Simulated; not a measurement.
**BH₃Cl (doublet): SPW92, PBE, r2SCAN, PBE0 over a scan of the distance Cl1–H2 along a hydrogen transfer, cc-pVDZ**

How well do these functionals follow the top wave-function level for BH₃Cl (doublet) over a scan of the distance Cl1–H2 along a hydrogen transfer?

Program: an electronic-structure code, Gaussian basis. Level of theory: cc-pVDZ, all electrons in the functionals. These are calculated values, not measurements.

The runs, in order: SPW92, PBE, r2SCAN, PBE0, at 1.189 Å; 1.279 Å; 1.324 Å; 1.369 Å; 1.413 Å; 1.458 Å; 1.503 Å; 1.548 Å; 1.593 Å.

15 further runs of the same task are left out: 9 for a known fault of the program, 4 that didn't finish, 2 set aside as unsound or not needed.

## Step 1: The geometry

The geometry derives from fragments relaxed apart (PBE0/def2-TZVP) and kept rigid, so it is no stationary point. A hydrogen atom is moved between rigid fragments.

5 atoms, charge 0, spin multiplicity 2.

Atoms are counted from 1 here; the program's logs count them from 0.

Bond lengths: Cl1–H2 1.279 Å, B3–H4 1.191 Å, B3–H5 1.191 Å. Angles: H4–B3–H5 129.4°.

As a file:

| atom | x (Å) | y (Å) | z (Å) |
| --- | --- | --- | --- |
| Cl1 | -0.76603 | 0.00000 | 0.00000 |
| H2 | 0.51277 | 0.00000 | 0.00000 |
| B3 | 1.99697 | 0.00000 | 0.00000 |
| H4 | 2.50604 | 0.00000 | 1.07701 |
| H5 | 2.50604 | 0.00000 | -1.07701 |

No dispersion term is added.

The geometry shown and the zero of energy belong to the point 1.279 Å. The yardstick, UCCSDT(Q), and other wave-function levels (R restricted, U unrestricted, valence and pair active spaces) come from earlier runs.

## Step 2: SPW92, 1.189 Å

The input, in.yaml:

```yaml
crystal:
  periodic: [false, false, false]
  atoms:
    - {symbol: Cl, position_ang: [-0.764192, 0.000000, 0.000000]}
    - {symbol: H, position_ang: [0.424808, 0.000000, 0.000000]}
    - {symbol: B, position_ang: [1.998808, 0.000000, 0.000000]}
    - {symbol: H, position_ang: [2.507882, 0.000000, 1.077008]}
    - {symbol: H, position_ang: [2.507882, 0.000000, -1.077008]}
basis:
  gaussian: {orbitals: cc-pVDZ}
magnetization: {spin_polarized: true, initial_magnetization: 1}
hamiltonian: {xc: {name: SPW92}}
```

The run is started by

```console
$ dft run in.yaml --threads 1 --pin off --events-out ev --progress --plain --max-ram 2393MiB
```

Standard output, shortened:

```text
Functional definition: SPW92
  name "SPW92"
  cite "Dirac, Proc. Camb. Phil. Soc. 26, 376 (1930) doi:10.1017/S0305004100016108"
  cite "Slater, Phys. Rev. 81, 385 (1951) doi:10.1103/PhysRev.81.385"
  cite "Perdew & Wang, Phys. Rev. B 45, 13244 (1992) doi:10.1103/PhysRevB.45.13244"
[...]
592 factors; their error is unknown
[...]
mean field -13194.44948065 eV, -484.8870748949 hartree, gradient 6.2e-6 eV, S^2 0.751410; 3 other end points of the search recorded, 0 dependent functions left out
reference -13194.44950638 eV, -484.8870758402 hartree; 13, 12 occupied and 34, 35 virtual orbitals, 592 factors
Total energy: -13194.44950638 eV, -484.8870758402 hartree
```

Wall time 1.1 s (1 thread of Arm Neoverse V1, shared host).

From the report: ⟨S²⟩ of the determinant 0.751 (pure doublet: 0.75).

## Step 3: SPW92, 1.279 Å

The input, in.yaml:

```yaml
crystal:
  periodic: [false, false, false]
  atoms:
    - {symbol: Cl, position_ang: [-0.766028, 0.000000, 0.000000]}
    - {symbol: H, position_ang: [0.512772, 0.000000, 0.000000]}
    - {symbol: B, position_ang: [1.996972, 0.000000, 0.000000]}
    - {symbol: H, position_ang: [2.506045, 0.000000, 1.077008]}
    - {symbol: H, position_ang: [2.506045, 0.000000, -1.077008]}
basis:
  gaussian: {orbitals: cc-pVDZ}
magnetization: {spin_polarized: true, initial_magnetization: 1}
hamiltonian: {xc: {name: SPW92}}
```

Same command.

Standard output, shortened:

```text
Functional definition: SPW92
  name "SPW92"
  cite "Dirac, Proc. Camb. Phil. Soc. 26, 376 (1930) doi:10.1017/S0305004100016108"
  cite "Slater, Phys. Rev. 81, 385 (1951) doi:10.1103/PhysRev.81.385"
  cite "Perdew & Wang, Phys. Rev. B 45, 13244 (1992) doi:10.1103/PhysRevB.45.13244"
[...]
592 factors; their error is unknown
[...]
mean field -13194.90939084 eV, -484.9039762827 hartree, gradient 6.1e-6 eV, S^2 0.751309; 3 other end points of the search recorded, 0 dependent functions left out
reference -13194.90941657 eV, -484.9039772281 hartree; 13, 12 occupied and 34, 35 virtual orbitals, 592 factors
Total energy: -13194.90941657 eV, -484.9039772281 hartree
```

Wall time 1.1 s (1 thread of Arm Neoverse V1, shared host).

From the report: ⟨S²⟩ of the determinant 0.751 (pure doublet: 0.75).

## Step 4: SPW92, 1.324 Å

The input, in.yaml:

```yaml
crystal:
  periodic: [false, false, false]
  atoms:
    - {symbol: Cl, position_ang: [-0.766952, 0.000000, 0.000000]}
    - {symbol: H, position_ang: [0.557048, 0.000000, 0.000000]}
    - {symbol: B, position_ang: [1.996048, 0.000000, 0.000000]}
    - {symbol: H, position_ang: [2.505121, 0.000000, 1.077008]}
    - {symbol: H, position_ang: [2.505121, 0.000000, -1.077008]}
basis:
  gaussian: {orbitals: cc-pVDZ}
magnetization: {spin_polarized: true, initial_magnetization: 1}
hamiltonian: {xc: {name: SPW92}}
```

The command is unchanged.

Standard output, shortened:

```text
Functional definition: SPW92
  name "SPW92"
  cite "Dirac, Proc. Camb. Phil. Soc. 26, 376 (1930) doi:10.1017/S0305004100016108"
  cite "Slater, Phys. Rev. 81, 385 (1951) doi:10.1103/PhysRev.81.385"
  cite "Perdew & Wang, Phys. Rev. B 45, 13244 (1992) doi:10.1103/PhysRevB.45.13244"
[...]
592 factors; their error is unknown
[...]
mean field -13195.05070229 eV, -484.9091693826 hartree, gradient 6.2e-6 eV, S^2 0.751239; 3 other end points of the search recorded, 0 dependent functions left out
reference -13195.05072802 eV, -484.9091703282 hartree; 13, 12 occupied and 34, 35 virtual orbitals, 592 factors
Total energy: -13195.05072802 eV, -484.9091703282 hartree
```

Wall time 1.1 s (1 thread of Arm Neoverse V1, shared host).

From the report: ⟨S²⟩ of the determinant 0.751 (pure doublet: 0.75).

From 1.279 Å: -3.3 kcal/mol.

## Step 5: SPW92, 1.369 Å

The input, in.yaml:

```yaml
crystal:
  periodic: [false, false, false]
  atoms:
    - {symbol: Cl, position_ang: [-0.767873, 0.000000, 0.000000]}
    - {symbol: H, position_ang: [0.601127, 0.000000, 0.000000]}
    - {symbol: B, position_ang: [1.995127, 0.000000, 0.000000]}
    - {symbol: H, position_ang: [2.504200, 0.000000, 1.077008]}
    - {symbol: H, position_ang: [2.504201, 0.000000, -1.077008]}
basis:
  gaussian: {orbitals: cc-pVDZ}
magnetization: {spin_polarized: true, initial_magnetization: 1}
hamiltonian: {xc: {name: SPW92}}
```

The command is unchanged.

Standard output, shortened:

```text
Functional definition: SPW92
  name "SPW92"
  cite "Dirac, Proc. Camb. Phil. Soc. 26, 376 (1930) doi:10.1017/S0305004100016108"
  cite "Slater, Phys. Rev. 81, 385 (1951) doi:10.1103/PhysRev.81.385"
  cite "Perdew & Wang, Phys. Rev. B 45, 13244 (1992) doi:10.1103/PhysRevB.45.13244"
[...]
592 factors; their error is unknown
[...]
mean field -13195.14929852 eV, -484.9127927271 hartree, gradient 6.2e-6 eV, S^2 0.751159; 3 other end points of the search recorded, 0 dependent functions left out
reference -13195.14932425 eV, -484.9127936729 hartree; 13, 12 occupied and 34, 35 virtual orbitals, 592 factors
Total energy: -13195.14932425 eV, -484.9127936729 hartree
```

It took 1.1 s on 1 thread of Arm Neoverse V1, shared host.

From the report: ⟨S²⟩ of the determinant 0.751 (pure doublet: 0.75).

From 1.279 Å: -5.5 kcal/mol.

## Step 6: SPW92, 1.413 Å

The input, in.yaml:

```yaml
crystal:
  periodic: [false, false, false]
  atoms:
    - {symbol: Cl, position_ang: [-0.768772, 0.000000, 0.000000]}
    - {symbol: H, position_ang: [0.644228, 0.000000, 0.000000]}
    - {symbol: B, position_ang: [1.994228, 0.000000, 0.000000]}
    - {symbol: H, position_ang: [2.503301, 0.000000, 1.077008]}
    - {symbol: H, position_ang: [2.503301, 0.000000, -1.077008]}
basis:
  gaussian: {orbitals: cc-pVDZ}
magnetization: {spin_polarized: true, initial_magnetization: 1}
hamiltonian: {xc: {name: SPW92}}
```

The command is unchanged.

Standard output, shortened:

```text
Functional definition: SPW92
  name "SPW92"
  cite "Dirac, Proc. Camb. Phil. Soc. 26, 376 (1930) doi:10.1017/S0305004100016108"
  cite "Slater, Phys. Rev. 81, 385 (1951) doi:10.1103/PhysRev.81.385"
  cite "Perdew & Wang, Phys. Rev. B 45, 13244 (1992) doi:10.1103/PhysRevB.45.13244"
[...]
592 factors; their error is unknown
[...]
mean field -13195.21208618 eV, -484.9151001310 hartree, gradient 7.3e-5 eV, S^2 0.751079; 3 other end points of the search recorded, 0 dependent functions left out
reference -13195.21211191 eV, -484.9151010768 hartree; 13, 12 occupied and 34, 35 virtual orbitals, 592 factors
Total energy: -13195.21211191 eV, -484.9151010768 hartree
```

It took 0.97 s on 1 thread of Arm Neoverse V1, shared host.

From the report: ⟨S²⟩ of the determinant 0.751 (pure doublet: 0.75).

From 1.279 Å: -7.0 kcal/mol.

## Step 7: SPW92, 1.458 Å

The input, in.yaml:

```yaml
crystal:
  periodic: [false, false, false]
  atoms:
    - {symbol: Cl, position_ang: [-0.769693, 0.000000, 0.000000]}
    - {symbol: H, position_ang: [0.688307, 0.000000, 0.000000]}
    - {symbol: B, position_ang: [1.993307, 0.000000, 0.000000]}
    - {symbol: H, position_ang: [2.502380, 0.000000, 1.077008]}
    - {symbol: H, position_ang: [2.502380, 0.000000, -1.077008]}
basis:
  gaussian: {orbitals: cc-pVDZ}
magnetization: {spin_polarized: true, initial_magnetization: 1}
hamiltonian: {xc: {name: SPW92}}
```

Launched as before.

Standard output, shortened:

```text
Functional definition: SPW92
  name "SPW92"
  cite "Dirac, Proc. Camb. Phil. Soc. 26, 376 (1930) doi:10.1017/S0305004100016108"
  cite "Slater, Phys. Rev. 81, 385 (1951) doi:10.1103/PhysRev.81.385"
  cite "Perdew & Wang, Phys. Rev. B 45, 13244 (1992) doi:10.1103/PhysRevB.45.13244"
[...]
592 factors; their error is unknown
[...]
mean field -13195.24483664 eV, -484.9163036883 hartree, gradient 6.3e-6 eV, S^2 0.751004; 3 other end points of the search recorded, 0 dependent functions left out
reference -13195.24486237 eV, -484.9163046340 hartree; 13, 12 occupied and 34, 35 virtual orbitals, 592 factors
Total energy: -13195.24486237 eV, -484.9163046340 hartree
```

Run time: 1 s. Hardware: 1 thread of Arm Neoverse V1, shared host.

From the report: ⟨S²⟩ of the determinant 0.751 (pure doublet: 0.75).

From 1.279 Å: -7.7 kcal/mol.

## Step 8: SPW92, 1.503 Å

The input, in.yaml:

```yaml
crystal:
  periodic: [false, false, false]
  atoms:
    - {symbol: Cl, position_ang: [-0.770613, 0.000000, 0.000000]}
    - {symbol: H, position_ang: [0.732387, 0.000000, 0.000000]}
    - {symbol: B, position_ang: [1.992387, 0.000000, 0.000000]}
    - {symbol: H, position_ang: [2.501460, 0.000000, 1.077008]}
    - {symbol: H, position_ang: [2.501460, 0.000000, -1.077008]}
basis:
  gaussian: {orbitals: cc-pVDZ}
magnetization: {spin_polarized: true, initial_magnetization: 1}
hamiltonian: {xc: {name: SPW92}}
```

Launched as before.

Standard output, shortened:

```text
Functional definition: SPW92
  name "SPW92"
  cite "Dirac, Proc. Camb. Phil. Soc. 26, 376 (1930) doi:10.1017/S0305004100016108"
  cite "Slater, Phys. Rev. 81, 385 (1951) doi:10.1103/PhysRev.81.385"
  cite "Perdew & Wang, Phys. Rev. B 45, 13244 (1992) doi:10.1103/PhysRevB.45.13244"
[...]
592 factors; their error is unknown
[...]
mean field -13195.24490967 eV, -484.9163063721 hartree, gradient 6.4e-6 eV, S^2 0.750942; 3 other end points of the search recorded, 0 dependent functions left out
reference -13195.24493539 eV, -484.9163073174 hartree; 13, 12 occupied and 34, 35 virtual orbitals, 592 factors
Total energy: -13195.24493539 eV, -484.9163073174 hartree
```

Run time: 1 s. Hardware: 1 thread of Arm Neoverse V1, shared host.

From the report: ⟨S²⟩ of the determinant 0.751 (pure doublet: 0.75).

From 1.279 Å: -7.7 kcal/mol.

## Step 9: SPW92, 1.548 Å

The input, in.yaml:

```yaml
crystal:
  periodic: [false, false, false]
  atoms:
    - {symbol: Cl, position_ang: [-0.771533, 0.000000, 0.000000]}
    - {symbol: H, position_ang: [0.776467, 0.000000, 0.000000]}
    - {symbol: B, position_ang: [1.991467, 0.000000, 0.000000]}
    - {symbol: H, position_ang: [2.500540, 0.000000, 1.077008]}
    - {symbol: H, position_ang: [2.500540, 0.000000, -1.077008]}
basis:
  gaussian: {orbitals: cc-pVDZ}
magnetization: {spin_polarized: true, initial_magnetization: 1}
hamiltonian: {xc: {name: SPW92}}
```

The command is unchanged.

Standard output, shortened:

```text
Functional definition: SPW92
  name "SPW92"
  cite "Dirac, Proc. Camb. Phil. Soc. 26, 376 (1930) doi:10.1017/S0305004100016108"
  cite "Slater, Phys. Rev. 81, 385 (1951) doi:10.1103/PhysRev.81.385"
  cite "Perdew & Wang, Phys. Rev. B 45, 13244 (1992) doi:10.1103/PhysRevB.45.13244"
[...]
592 factors; their error is unknown
[...]
mean field -13195.20800715 eV, -484.9149502294 hartree, gradient 6.3e-6 eV, S^2 0.750898; 3 other end points of the search recorded, 0 dependent functions left out
reference -13195.20803285 eV, -484.9149511741 hartree; 13, 12 occupied and 34, 35 virtual orbitals, 592 factors
Total energy: -13195.20803285 eV, -484.9149511741 hartree
```

It took 1.1 s on 1 thread of Arm Neoverse V1, shared host.

From the report: ⟨S²⟩ of the determinant 0.751 (pure doublet: 0.75).

From 1.279 Å: -6.9 kcal/mol.

## Step 10: SPW92, 1.593 Å

The input, in.yaml:

```yaml
crystal:
  periodic: [false, false, false]
  atoms:
    - {symbol: Cl, position_ang: [-0.772453, 0.000000, 0.000000]}
    - {symbol: H, position_ang: [0.820547, 0.000000, 0.000000]}
    - {symbol: B, position_ang: [1.990547, 0.000000, 0.000000]}
    - {symbol: H, position_ang: [2.499620, 0.000000, 1.077008]}
    - {symbol: H, position_ang: [2.499620, 0.000000, -1.077008]}
basis:
  gaussian: {orbitals: cc-pVDZ}
magnetization: {spin_polarized: true, initial_magnetization: 1}
hamiltonian: {xc: {name: SPW92}}
```

The command is unchanged.

Standard output, shortened:

```text
Functional definition: SPW92
  name "SPW92"
  cite "Dirac, Proc. Camb. Phil. Soc. 26, 376 (1930) doi:10.1017/S0305004100016108"
  cite "Slater, Phys. Rev. 81, 385 (1951) doi:10.1103/PhysRev.81.385"
  cite "Perdew & Wang, Phys. Rev. B 45, 13244 (1992) doi:10.1103/PhysRevB.45.13244"
[...]
592 factors; their error is unknown
[...]
mean field -13195.12668384 eV, -484.9119616532 hartree, gradient 7.3e-5 eV, S^2 0.750873; 0 other end points of the search recorded, 0 dependent functions left out
reference -13195.12670953 eV, -484.9119625973 hartree; 13, 12 occupied and 34, 35 virtual orbitals, 592 factors
Total energy: -13195.12670953 eV, -484.9119625973 hartree
```

It took 0.67 s on 1 thread of Arm Neoverse V1, shared host.

From the report: ⟨S²⟩ of the determinant 0.751 (pure doublet: 0.75).

From 1.279 Å: -5.0 kcal/mol.

## Step 11: PBE, 1.189 Å

The input, in.yaml:

```yaml
crystal:
  periodic: [false, false, false]
  atoms:
    - {symbol: Cl, position_ang: [-0.764192, 0.000000, 0.000000]}
    - {symbol: H, position_ang: [0.424808, 0.000000, 0.000000]}
    - {symbol: B, position_ang: [1.998808, 0.000000, 0.000000]}
    - {symbol: H, position_ang: [2.507882, 0.000000, 1.077008]}
    - {symbol: H, position_ang: [2.507882, 0.000000, -1.077008]}
basis:
  gaussian: {orbitals: cc-pVDZ}
magnetization: {spin_polarized: true, initial_magnetization: 1}
hamiltonian: {xc: {name: PBE}}
output: {orbitals: {seedname: orbitals}}
```

Same command.

Standard output, shortened:

```text
Functional definition: PBE
  name "PBE"
  cite "Perdew, Burke & Ernzerhof, Phys. Rev. Lett. 77, 3865 (1996) doi:10.1103/PhysRevLett.77.3865"
  parent pbe
[...]
592 factors; their error is unknown
[...]
mean field -13237.56793188 eV, -486.4716487509 hartree, gradient 1.1e-5 eV, S^2 0.752212; 4 other end points of the search recorded, 0 dependent functions left out
reference -13237.56795995 eV, -486.4716497824 hartree; 13, 12 occupied and 34, 35 virtual orbitals, 592 factors
Total energy: -13237.56795995 eV, -486.4716497824 hartree
```

Run time: 2.3 s. Hardware: 1 thread of Arm Neoverse V1, shared host.

From the report: ⟨S²⟩ of the determinant 0.752 (pure doublet: 0.75).

## Step 12: PBE, 1.279 Å

The input, in.yaml:

```yaml
crystal:
  periodic: [false, false, false]
  atoms:
    - {symbol: Cl, position_ang: [-0.766028, 0.000000, 0.000000]}
    - {symbol: H, position_ang: [0.512772, 0.000000, 0.000000]}
    - {symbol: B, position_ang: [1.996972, 0.000000, 0.000000]}
    - {symbol: H, position_ang: [2.506045, 0.000000, 1.077008]}
    - {symbol: H, position_ang: [2.506045, 0.000000, -1.077008]}
basis:
  gaussian: {orbitals: cc-pVDZ}
magnetization: {spin_polarized: true, initial_magnetization: 1}
hamiltonian: {xc: {name: PBE}}
output: {orbitals: {seedname: orbitals}}
```

Same command.

Standard output, shortened:

```text
Functional definition: PBE
  name "PBE"
  cite "Perdew, Burke & Ernzerhof, Phys. Rev. Lett. 77, 3865 (1996) doi:10.1103/PhysRevLett.77.3865"
  parent pbe
[...]
592 factors; their error is unknown
[...]
mean field -13238.00751462 eV, -486.4878031184 hartree, gradient 1.2e-5 eV, S^2 0.752268; 5 other end points of the search recorded, 0 dependent functions left out
reference -13238.00754258 eV, -486.4878041459 hartree; 13, 12 occupied and 34, 35 virtual orbitals, 592 factors
Total energy: -13238.00754258 eV, -486.4878041459 hartree
```

Run time: 2.3 s. Hardware: 1 thread of Arm Neoverse V1, shared host.

From the report: ⟨S²⟩ of the determinant 0.752 (pure doublet: 0.75).

## Step 13: PBE, 1.324 Å

The input, in.yaml:

```yaml
crystal:
  periodic: [false, false, false]
  atoms:
    - {symbol: Cl, position_ang: [-0.766952, 0.000000, 0.000000]}
    - {symbol: H, position_ang: [0.557048, 0.000000, 0.000000]}
    - {symbol: B, position_ang: [1.996048, 0.000000, 0.000000]}
    - {symbol: H, position_ang: [2.505121, 0.000000, 1.077008]}
    - {symbol: H, position_ang: [2.505121, 0.000000, -1.077008]}
basis:
  gaussian: {orbitals: cc-pVDZ}
magnetization: {spin_polarized: true, initial_magnetization: 1}
hamiltonian: {xc: {name: PBE}}
output: {orbitals: {seedname: orbitals}}
```

The command is unchanged.

Standard output, shortened:

```text
Functional definition: PBE
  name "PBE"
  cite "Perdew, Burke & Ernzerhof, Phys. Rev. Lett. 77, 3865 (1996) doi:10.1103/PhysRevLett.77.3865"
  parent pbe
[...]
592 factors; their error is unknown
[...]
mean field -13238.14248211 eV, -486.4927630822 hartree, gradient 1.2e-5 eV, S^2 0.752260; 3 other end points of the search recorded, 0 dependent functions left out
reference -13238.14251000 eV, -486.4927641073 hartree; 13, 12 occupied and 34, 35 virtual orbitals, 592 factors
Total energy: -13238.14251000 eV, -486.4927641073 hartree
```

Wall time 2.2 s (1 thread of Arm Neoverse V1, shared host).

From the report: ⟨S²⟩ of the determinant 0.752 (pure doublet: 0.75).

From 1.279 Å: -3.1 kcal/mol.

[end of part 1 of 4]
